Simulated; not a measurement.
# AlO (quartet): PBE, revPBE over a scan of the distance Al1–O2, 6-31G

How well do these functionals follow the top wave-function level for AlO (quartet) over a scan of the distance Al1–O2?

The runs use an electronic-structure code, Gaussian basis; 6-31G, all electrons in the functionals.

To be run: PBE, revPBE, at 1.459 Å; 1.629 Å; 1.784 Å; 1.992 Å; 2.175 Å; 2.495 Å; 2.877 Å; 3.228 Å; 3.946 Å; 4.839 Å; 6.213 Å.

32 further runs of the same task are left out: 10 for a known fault of the program, 16 that didn't finish, 6 set aside as unsound or not needed.

## (1) What is computed

The geometry derives from a PBE0/def2-TZVP stationary point (not a proven minimum). One bond is set to the value named and the two fragments are kept rigid.

2 atoms, charge 0, spin multiplicity 4.

Atoms are counted from 1 here; the program's logs count them from 0.

Bond lengths: Al1–O2 1.784 Å.

No dispersion term is added.

The geometry shown and the zero of energy belong to the point 1.784 Å. The yardstick, FCI, and other wave-function levels (R restricted, U unrestricted, valence and pair active spaces) come from earlier runs.

## (2) PBE, 1.459 Å

File in.yaml:

```yaml
crystal:
  periodic: [false, false, false]
  atoms:
    - {symbol: Al, position_ang: [0.000000, 0.000000, 0.000000]}
    - {symbol: O, position_ang: [0.000000, 0.000000, 1.459000]}
basis:
  gaussian: {orbitals: 6-31G}
magnetization: {spin_polarized: true, initial_magnetization: 3}
hamiltonian: {xc: {name: PBE}}
output: {orbitals: {seedname: orbitals}}
```

Launch:

```bash
$ dft run in.yaml --threads 1 --pin off --events-out ev --progress --plain --max-ram 2393MiB
```

Standard output:

```text
Functional definition: PBE
  name "PBE"
  cite "Perdew, Burke & Ernzerhof, Phys. Rev. Lett. 77, 3865 (1996) doi:10.1103/PhysRevLett.77.3865"
  parent pbe
  parameter kappa = 0.804
  parameter beta = 0.06672455060314922
  exchange = pbe_x(kappa = kappa, mu = beta*pi^2/3)
  correlation = pbe_c(beta = beta)
218 factors; integrals over basis functions are off by at most 1.1e-4 eV
mean field evaluation 1: about -8625.8955 eV, gradient 2.7e1 eV
mean field evaluation 2: about -8588.8334 eV, gradient 8.3e1 eV
mean field evaluation 4: about -8629.1818 eV, gradient 4.0e0 eV
mean field evaluation 8: about -8629.2762 eV, gradient 2.3e-2 eV
mean field evaluation 16: about -8629.2762 eV, gradient 2.2e-5 eV
mean field evaluation 32: about -8629.2247 eV, gradient 2.2e0 eV
mean field evaluation 64: about -8629.2759 eV, gradient 1.4e-1 eV
mean field evaluation 96: about -8628.3584 eV, gradient 4.5e-1 eV
mean field -8629.27617637 eV, -317.1200503480 hartree, gradient 2.2e-5 eV, S^2 3.750790; 13 other end points of the search recorded, 0 dependent functions left out
reference -8629.27620923 eV, -317.1200515556 hartree; 12, 9 occupied and 10, 13 virtual orbitals, 218 factors
Total energy: -8629.27620923 eV, -317.1200515556 hartree
```

Run time: 2.6 s. Hardware: 1 thread of Arm Neoverse V2, shared host.

From the report: ⟨S²⟩ of the determinant 3.751 (pure quartet: 3.75).

## (3) PBE, 1.629 Å

in.yaml: that of step 2 with these lines changed.

```diff
@@ -4,3 +4,3 @@
     - {symbol: Al, position_ang: [0.000000, 0.000000, 0.000000]}
-    - {symbol: O, position_ang: [0.000000, 0.000000, 1.459000]}
+    - {symbol: O, position_ang: [0.000000, 0.000000, 1.629000]}
 basis:
```

Launched as before.

Standard output:

```text
Functional definition: PBE
  name "PBE"
  cite "Perdew, Burke & Ernzerhof, Phys. Rev. Lett. 77, 3865 (1996) doi:10.1103/PhysRevLett.77.3865"
  parent pbe
  parameter kappa = 0.804
  parameter beta = 0.06672455060314922
  exchange = pbe_x(kappa = kappa, mu = beta*pi^2/3)
  correlation = pbe_c(beta = beta)
214 factors; integrals over basis functions are off by at most 1.4e-4 eV
mean field evaluation 1: about -8628.5327 eV, gradient 2.5e1 eV
mean field evaluation 2: about -8585.6156 eV, gradient 8.5e1 eV
mean field evaluation 4: about -8631.3274 eV, gradient 4.6e0 eV
mean field evaluation 8: about -8631.4520 eV, gradient 1.4e-1 eV
mean field evaluation 16: about -8631.4522 eV, gradient 1.2e-4 eV
mean field evaluation 32: about -8631.4051 eV, gradient 2.1e0 eV
mean field evaluation 64: about -8629.6653 eV, gradient 4.2e0 eV
mean field -8631.45224616 eV, -317.2000194378 hartree, gradient 5.7e-6 eV, S^2 3.750954; 7 other end points of the search recorded, 0 dependent functions left out
reference -8631.45227998 eV, -317.2000206808 hartree; 12, 9 occupied and 10, 13 virtual orbitals, 214 factors
Total energy: -8631.45227998 eV, -317.2000206808 hartree
```

Run time: 1.4 s. Hardware: 1 thread of Arm Neoverse V2, shared host.

From the report: ⟨S²⟩ of the determinant 3.751 (pure quartet: 3.75).

## (4) PBE, 1.784 Å

in.yaml: that of step 3 with these lines changed.

```diff
@@ -4,3 +4,3 @@
     - {symbol: Al, position_ang: [0.000000, 0.000000, 0.000000]}
-    - {symbol: O, position_ang: [0.000000, 0.000000, 1.629000]}
+    - {symbol: O, position_ang: [0.000000, 0.000000, 1.784100]}
 basis:
```

Same command.

Standard output:

```text
Functional definition: PBE
  name "PBE"
  cite "Perdew, Burke & Ernzerhof, Phys. Rev. Lett. 77, 3865 (1996) doi:10.1103/PhysRevLett.77.3865"
  parent pbe
  parameter kappa = 0.804
  parameter beta = 0.06672455060314922
  exchange = pbe_x(kappa = kappa, mu = beta*pi^2/3)
  correlation = pbe_c(beta = beta)
213 factors; integrals over basis functions are off by at most 1.6e-4 eV
mean field evaluation 1: about -8629.4115 eV, gradient 2.3e1 eV
mean field evaluation 2: about -8577.1049 eV, gradient 8.8e1 eV
mean field evaluation 4: about -8631.9736 eV, gradient 5.8e0 eV
mean field evaluation 8: about -8632.1736 eV, gradient 2.3e-1 eV
mean field evaluation 16: about -8632.1740 eV, gradient 1.5e-4 eV
mean field evaluation 32: about -8632.1323 eV, gradient 2.1e0 eV
mean field evaluation 64: about -8631.9289 eV, gradient 3.7e-1 eV
mean field -8632.17404330 eV, -317.2265449935 hartree, gradient 6.2e-6 eV, S^2 3.751428; 10 other end points of the search recorded, 0 dependent functions left out
reference -8632.17407683 eV, -317.2265462258 hartree; 12, 9 occupied and 10, 13 virtual orbitals, 213 factors
Total energy: -8632.17407683 eV, -317.2265462258 hartree
```

It took 1.8 s on 1 thread of Arm Neoverse V2, shared host.

From the report: ⟨S²⟩ of the determinant 3.751 (pure quartet: 3.75).

## (5) PBE, 1.992 Å

in.yaml: that of step 4 with these lines changed.

```diff
@@ -4,3 +4,3 @@
     - {symbol: Al, position_ang: [0.000000, 0.000000, 0.000000]}
-    - {symbol: O, position_ang: [0.000000, 0.000000, 1.784100]}
+    - {symbol: O, position_ang: [0.000000, 0.000000, 1.992000]}
 basis:
```

Launched as before.

Standard output, cut to the lines that bear on the results:

```text
Functional definition: PBE
  name "PBE"
  cite "Perdew, Burke & Ernzerhof, Phys. Rev. Lett. 77, 3865 (1996) doi:10.1103/PhysRevLett.77.3865"
  parent pbe
[...]
213 factors; integrals over basis functions are off by at most 1.8e-4 eV
[...]
mean field -8632.27230998 eV, -317.2301562273 hartree, gradient 2.5e-5 eV, S^2 3.753310; 7 other end points of the search recorded, 0 dependent functions left out
reference -8632.27234270 eV, -317.2301574297 hartree; 12, 9 occupied and 10, 13 virtual orbitals, 213 factors
Total energy: -8632.27234270 eV, -317.2301574297 hartree
```

It took 2 s on 1 thread of Arm Neoverse V2, shared host.

From the report: ⟨S²⟩ of the determinant 3.753 (pure quartet: 3.75).

From 1.784 Å: -2.3 kcal/mol.

## (6) PBE, 2.175 Å

in.yaml: that of step 5 with these lines changed.

```diff
@@ -4,3 +4,3 @@
     - {symbol: Al, position_ang: [0.000000, 0.000000, 0.000000]}
-    - {symbol: O, position_ang: [0.000000, 0.000000, 1.992000]}
+    - {symbol: O, position_ang: [0.000000, 0.000000, 2.175000]}
 basis:
```

The command is unchanged.

Standard output, cut to the lines that bear on the results:

```text
Functional definition: PBE
  name "PBE"
  cite "Perdew, Burke & Ernzerhof, Phys. Rev. Lett. 77, 3865 (1996) doi:10.1103/PhysRevLett.77.3865"
  parent pbe
[...]
213 factors; integrals over basis functions are off by at most 2.0e-4 eV
[...]
mean field -8632.03336314 eV, -317.2213750931 hartree, gradient 1.0e-5 eV, S^2 3.756773; 11 other end points of the search recorded, 0 dependent functions left out
reference -8632.03339490 eV, -317.2213762604 hartree; 12, 9 occupied and 10, 13 virtual orbitals, 213 factors
Total energy: -8632.03339490 eV, -317.2213762604 hartree
```

Wall time 3.5 s (1 thread of Arm Neoverse V2, shared host).

From the report: ⟨S²⟩ of the determinant 3.757 (pure quartet: 3.75).

From 1.784 Å: +3.2 kcal/mol.

## (7) PBE, 2.495 Å

in.yaml: that of step 6 with these lines changed.

```diff
@@ -4,3 +4,3 @@
     - {symbol: Al, position_ang: [0.000000, 0.000000, 0.000000]}
-    - {symbol: O, position_ang: [0.000000, 0.000000, 2.175000]}
+    - {symbol: O, position_ang: [0.000000, 0.000000, 2.495000]}
 basis:
```

The command is unchanged.

Standard output, cut to the lines that bear on the results:

```text
Functional definition: PBE
  name "PBE"
  cite "Perdew, Burke & Ernzerhof, Phys. Rev. Lett. 77, 3865 (1996) doi:10.1103/PhysRevLett.77.3865"
  parent pbe
[...]
213 factors; integrals over basis functions are off by at most 2.2e-4 eV
[...]
mean field -8631.52854866 eV, -317.2028235032 hartree, gradient 7.4e-6 eV, S^2 3.762610; 14 other end points of the search recorded, 0 dependent functions left out
reference -8631.52858044 eV, -317.2028246709 hartree; 12, 9 occupied and 10, 13 virtual orbitals, 213 factors
Total energy: -8631.52858044 eV, -317.2028246709 hartree
```

Run time: 4.6 s. Hardware: 1 thread of Arm Neoverse V2, shared host.

From the report: ⟨S²⟩ of the determinant 3.763 (pure quartet: 3.75).

From 1.784 Å: +14.9 kcal/mol.

## (8) PBE, 2.877 Å

in.yaml: that of step 7 with these lines changed.

```diff
@@ -4,3 +4,3 @@
     - {symbol: Al, position_ang: [0.000000, 0.000000, 0.000000]}
-    - {symbol: O, position_ang: [0.000000, 0.000000, 2.495000]}
+    - {symbol: O, position_ang: [0.000000, 0.000000, 2.877000]}
 basis:
```

The command is unchanged.

Standard output, cut to the lines that bear on the results:

```text
Functional definition: PBE
  name "PBE"
  cite "Perdew, Burke & Ernzerhof, Phys. Rev. Lett. 77, 3865 (1996) doi:10.1103/PhysRevLett.77.3865"
  parent pbe
[...]
213 factors; integrals over basis functions are off by at most 2.9e-4 eV
[...]
mean field -8631.14350443 eV, -317.1886733887 hartree, gradient 2.3e-6 eV, S^2 3.758463; 19 other end points of the search recorded, 0 dependent functions left out
reference -8631.14353530 eV, -317.1886745231 hartree; 12, 9 occupied and 10, 13 virtual orbitals, 213 factors
Total energy: -8631.14353530 eV, -317.1886745231 hartree
```

Wall time 6.5 s (1 thread of Arm Neoverse V2, shared host).

From the report: ⟨S²⟩ of the determinant 3.758 (pure quartet: 3.75).

From 1.784 Å: +23.8 kcal/mol.

## (9) PBE, 3.228 Å

in.yaml: that of step 8 with these lines changed.

```diff
@@ -4,3 +4,3 @@
     - {symbol: Al, position_ang: [0.000000, 0.000000, 0.000000]}
-    - {symbol: O, position_ang: [0.000000, 0.000000, 2.877000]}
+    - {symbol: O, position_ang: [0.000000, 0.000000, 3.228000]}
 basis:
```

Launched as before.

Standard output, cut to the lines that bear on the results:

```text
Functional definition: PBE
  name "PBE"
  cite "Perdew, Burke & Ernzerhof, Phys. Rev. Lett. 77, 3865 (1996) doi:10.1103/PhysRevLett.77.3865"
  parent pbe
[...]
213 factors; integrals over basis functions are off by at most 3.8e-4 eV
[...]
mean field -8630.98535410 eV, -317.1828614713 hartree, gradient 4.8e-6 eV, S^2 3.753103; 19 other end points of the search recorded, 0 dependent functions left out
reference -8630.98538332 eV, -317.1828625451 hartree; 12, 9 occupied and 10, 13 virtual orbitals, 213 factors
Total energy: -8630.98538332 eV, -317.1828625451 hartree
```

Wall time 8.5 s (1 thread of Arm Neoverse V2, shared host).

From the report: ⟨S²⟩ of the determinant 3.753 (pure quartet: 3.75).

From 1.784 Å: +27.4 kcal/mol.

## (10) PBE, 3.946 Å

in.yaml: that of step 9 with these lines changed.

```diff
@@ -4,3 +4,3 @@
     - {symbol: Al, position_ang: [0.000000, 0.000000, 0.000000]}
-    - {symbol: O, position_ang: [0.000000, 0.000000, 3.228000]}
+    - {symbol: O, position_ang: [0.000000, 0.000000, 3.946000]}
 basis:
```

Same command.

Standard output, cut to the lines that bear on the results:

```text
Functional definition: PBE
  name "PBE"
  cite "Perdew, Burke & Ernzerhof, Phys. Rev. Lett. 77, 3865 (1996) doi:10.1103/PhysRevLett.77.3865"
  parent pbe
[...]
213 factors; integrals over basis functions are off by at most 3.9e-4 eV
[...]
mean field -8630.89748708 eV, -317.1796324178 hartree, gradient 7.9e-6 eV, S^2 3.751685; 15 other end points of the search recorded, 0 dependent functions left out
reference -8630.89751629 eV, -317.1796334911 hartree; 12, 9 occupied and 10, 13 virtual orbitals, 213 factors
Total energy: -8630.89751629 eV, -317.1796334911 hartree
```

Wall time 6.5 s (1 thread of Arm Neoverse V2, shared host).

From the report: ⟨S²⟩ of the determinant 3.752 (pure quartet: 3.75).

From 1.784 Å: +29.4 kcal/mol.

## (11) PBE, 4.839 Å

in.yaml: that of step 10 with these lines changed.

```diff
@@ -4,3 +4,3 @@
     - {symbol: Al, position_ang: [0.000000, 0.000000, 0.000000]}
-    - {symbol: O, position_ang: [0.000000, 0.000000, 3.946000]}
+    - {symbol: O, position_ang: [0.000000, 0.000000, 4.839000]}
 basis:
```

The command is unchanged.

Standard output, cut to the lines that bear on the results:

```text
Functional definition: PBE
  name "PBE"
  cite "Perdew, Burke & Ernzerhof, Phys. Rev. Lett. 77, 3865 (1996) doi:10.1103/PhysRevLett.77.3865"
  parent pbe
[...]
213 factors; integrals over basis functions are off by at most 3.2e-4 eV
[...]
mean field -8630.84478899 eV, -317.1776957988 hartree, gradient 2.7e-6 eV, S^2 3.751241; 11 other end points of the search recorded, 0 dependent functions left out
reference -8630.84481967 eV, -317.1776969263 hartree; 12, 9 occupied and 10, 13 virtual orbitals, 213 factors
Total energy: -8630.84481967 eV, -317.1776969263 hartree
```

It took 7.5 s on 1 thread of Arm Neoverse V2, shared host.

From the report: ⟨S²⟩ of the determinant 3.751 (pure quartet: 3.75).

From 1.784 Å: +30.7 kcal/mol.

## (12) PBE, 6.213 Å

in.yaml: that of step 11 with these lines changed.

```diff
@@ -4,3 +4,3 @@
     - {symbol: Al, position_ang: [0.000000, 0.000000, 0.000000]}
-    - {symbol: O, position_ang: [0.000000, 0.000000, 4.839000]}
+    - {symbol: O, position_ang: [0.000000, 0.000000, 6.213000]}
 basis:
```

The command is unchanged.

Standard output, cut to the lines that bear on the results:

```text
Functional definition: PBE
  name "PBE"
  cite "Perdew, Burke & Ernzerhof, Phys. Rev. Lett. 77, 3865 (1996) doi:10.1103/PhysRevLett.77.3865"
  parent pbe
[...]
213 factors; integrals over basis functions are off by at most 1.3e-4 eV
[...]
mean field -8630.81766030 eV, -317.1766988378 hartree, gradient 2.3e-6 eV, S^2 3.751089; 14 other end points of the search recorded, 0 dependent functions left out
reference -8630.81769430 eV, -317.1767000872 hartree; 12, 9 occupied and 10, 13 virtual orbitals, 213 factors
Total energy: -8630.81769430 eV, -317.1767000872 hartree
```

Run time: 12 s. Hardware: 1 thread of Arm Neoverse V2, shared host.

From the report: ⟨S²⟩ of the determinant 3.751 (pure quartet: 3.75).

From 1.784 Å: +31.3 kcal/mol.

## (13) revPBE, 1.459 Å

File in.yaml:

```yaml
crystal:
  periodic: [false, false, false]
  atoms:
    - {symbol: Al, position_ang: [0.000000, 0.000000, 0.000000]}
    - {symbol: O, position_ang: [0.000000, 0.000000, 1.459000]}
basis:
  gaussian: {orbitals: 6-31G}
magnetization: {spin_polarized: true, initial_magnetization: 3}
hamiltonian: {xc: {name: revPBE}}
```

Launched as before.

Standard output, cut to the lines that bear on the results:

```text
Functional definition: revPBE
  name "revPBE"
  cite "Zhang & Yang, Phys. Rev. Lett. 80, 890 (1998) doi:10.1103/PhysRevLett.80.890"
  cite "Perdew, Burke & Ernzerhof, Phys. Rev. Lett. 77, 3865 (1996) doi:10.1103/PhysRevLett.77.3865"
[...]
218 factors; integrals over basis functions are off by at most 1.1e-4 eV
[...]
mean field -8633.10302662 eV, -317.2606845007 hartree, gradient 2.1e-5 eV, S^2 3.750896; 13 other end points of the search recorded, 0 dependent functions left out
reference -8633.10306744 eV, -317.2606860008 hartree; 12, 9 occupied and 10, 13 virtual orbitals, 218 factors
Total energy: -8633.10306744 eV, -317.2606860008 hartree
```

Run time: 2 s. Hardware: 1 thread of Arm Neoverse V2, shared host.

From the report: ⟨S²⟩ of the determinant 3.751 (pure quartet: 3.75).

## (14) revPBE, 1.629 Å

in.yaml: that of step 13 with these lines changed.

```diff
@@ -4,3 +4,3 @@
     - {symbol: Al, position_ang: [0.000000, 0.000000, 0.000000]}
-    - {symbol: O, position_ang: [0.000000, 0.000000, 1.459000]}
+    - {symbol: O, position_ang: [0.000000, 0.000000, 1.629000]}
 basis:
```

Launched as before.

Standard output, cut to the lines that bear on the results:

```text
Functional definition: revPBE
  name "revPBE"
  cite "Zhang & Yang, Phys. Rev. Lett. 80, 890 (1998) doi:10.1103/PhysRevLett.80.890"
  cite "Perdew, Burke & Ernzerhof, Phys. Rev. Lett. 77, 3865 (1996) doi:10.1103/PhysRevLett.77.3865"
[...]
214 factors; integrals over basis functions are off by at most 1.4e-4 eV
[...]
mean field -8635.31779271 eV, -317.3420756535 hartree, gradient 8.4e-6 eV, S^2 3.751036; 9 other end points of the search recorded, 0 dependent functions left out
reference -8635.31783471 eV, -317.3420771969 hartree; 12, 9 occupied and 10, 13 virtual orbitals, 214 factors
Total energy: -8635.31783471 eV, -317.3420771969 hartree
```

Wall time 1.4 s (1 thread of Arm Neoverse V2, shared host).

From the report: ⟨S²⟩ of the determinant 3.751 (pure quartet: 3.75).

## (15) revPBE, 1.784 Å

in.yaml: that of step 14 with these lines changed.

```diff
@@ -4,3 +4,3 @@
     - {symbol: Al, position_ang: [0.000000, 0.000000, 0.000000]}
-    - {symbol: O, position_ang: [0.000000, 0.000000, 1.629000]}
+    - {symbol: O, position_ang: [0.000000, 0.000000, 1.784100]}
 basis:
```

Same command.

Standard output, cut to the lines that bear on the results:

```text
Functional definition: revPBE
  name "revPBE"
  cite "Zhang & Yang, Phys. Rev. Lett. 80, 890 (1998) doi:10.1103/PhysRevLett.80.890"
  cite "Perdew, Burke & Ernzerhof, Phys. Rev. Lett. 77, 3865 (1996) doi:10.1103/PhysRevLett.77.3865"
[...]
213 factors; integrals over basis functions are off by at most 1.6e-4 eV
[...]
mean field -8636.06616383 eV, -317.3695777849 hartree, gradient 2.7e-5 eV, S^2 3.751505; 10 other end points of the search recorded, 0 dependent functions left out
reference -8636.06620545 eV, -317.3695793142 hartree; 12, 9 occupied and 10, 13 virtual orbitals, 213 factors
Total energy: -8636.06620545 eV, -317.3695793142 hartree
```

Run time: 1.8 s. Hardware: 1 thread of Arm Neoverse V2, shared host.

From the report: ⟨S²⟩ of the determinant 3.752 (pure quartet: 3.75).

## (16) revPBE, 1.992 Å

in.yaml: that of step 15 with these lines changed.

```diff
@@ -4,3 +4,3 @@
     - {symbol: Al, position_ang: [0.000000, 0.000000, 0.000000]}
-    - {symbol: O, position_ang: [0.000000, 0.000000, 1.784100]}
+    - {symbol: O, position_ang: [0.000000, 0.000000, 1.992000]}
 basis:
```

Launched as before.

Standard output, cut to the lines that bear on the results:

```text
Functional definition: revPBE
  name "revPBE"
  cite "Zhang & Yang, Phys. Rev. Lett. 80, 890 (1998) doi:10.1103/PhysRevLett.80.890"
  cite "Perdew, Burke & Ernzerhof, Phys. Rev. Lett. 77, 3865 (1996) doi:10.1103/PhysRevLett.77.3865"
[...]
213 factors; integrals over basis functions are off by at most 1.8e-4 eV
[...]
mean field -8636.19088822 eV, -317.3741613217 hartree, gradient 2.5e-5 eV, S^2 3.753539; 8 other end points of the search recorded, 0 dependent functions left out
reference -8636.19092881 eV, -317.3741628132 hartree; 12, 9 occupied and 10, 13 virtual orbitals, 213 factors
Total energy: -8636.19092881 eV, -317.3741628132 hartree
```

It took 2.7 s on 1 thread of Arm Neoverse V2, shared host.

From the report: ⟨S²⟩ of the determinant 3.754 (pure quartet: 3.75).

From 1.784 Å: -2.9 kcal/mol.

## (17) revPBE, 2.175 Å

in.yaml: that of step 16 with these lines changed.

```diff
@@ -4,3 +4,3 @@
     - {symbol: Al, position_ang: [0.000000, 0.000000, 0.000000]}
-    - {symbol: O, position_ang: [0.000000, 0.000000, 1.992000]}
+    - {symbol: O, position_ang: [0.000000, 0.000000, 2.175000]}
 basis:
```

Launched as before.

Standard output, cut to the lines that bear on the results:

```text
Functional definition: revPBE
  name "revPBE"
  cite "Zhang & Yang, Phys. Rev. Lett. 80, 890 (1998) doi:10.1103/PhysRevLett.80.890"
  cite "Perdew, Burke & Ernzerhof, Phys. Rev. Lett. 77, 3865 (1996) doi:10.1103/PhysRevLett.77.3865"
[...]
213 factors; integrals over basis functions are off by at most 2.0e-4 eV
[...]
mean field -8635.96953555 eV, -317.3660267612 hartree, gradient 8.5e-6 eV, S^2 3.757504; 12 other end points of the search recorded, 0 dependent functions left out
reference -8635.96957497 eV, -317.3660282098 hartree; 12, 9 occupied and 10, 13 virtual orbitals, 213 factors
Total energy: -8635.96957497 eV, -317.3660282098 hartree
```

Wall time 4 s (1 thread of Arm Neoverse V2, shared host).

From the report: ⟨S²⟩ of the determinant 3.758 (pure quartet: 3.75).

From 1.784 Å: +2.2 kcal/mol.

## (18) revPBE, 2.495 Å

in.yaml: that of step 17 with these lines changed.

```diff
@@ -4,3 +4,3 @@
     - {symbol: Al, position_ang: [0.000000, 0.000000, 0.000000]}
-    - {symbol: O, position_ang: [0.000000, 0.000000, 2.175000]}
+    - {symbol: O, position_ang: [0.000000, 0.000000, 2.495000]}
 basis:
```

Same command.

Standard output, cut to the lines that bear on the results:

```text
Functional definition: revPBE
  name "revPBE"
  cite "Zhang & Yang, Phys. Rev. Lett. 80, 890 (1998) doi:10.1103/PhysRevLett.80.890"
  cite "Perdew, Burke & Ernzerhof, Phys. Rev. Lett. 77, 3865 (1996) doi:10.1103/PhysRevLett.77.3865"
[...]
213 factors; integrals over basis functions are off by at most 2.2e-4 eV
[...]
mean field -8635.49071553 eV, -317.3484304500 hartree, gradient 4.4e-6 eV, S^2 3.764519; 12 other end points of the search recorded, 0 dependent functions left out
reference -8635.49075497 eV, -317.3484318991 hartree; 12, 9 occupied and 10, 13 virtual orbitals, 213 factors
Total energy: -8635.49075497 eV, -317.3484318991 hartree
```

It took 4.5 s on 1 thread of Arm Neoverse V2, shared host.

From the report: ⟨S²⟩ of the determinant 3.765 (pure quartet: 3.75).

From 1.784 Å: +13.3 kcal/mol.

(Part 1 of 2 ends here.)
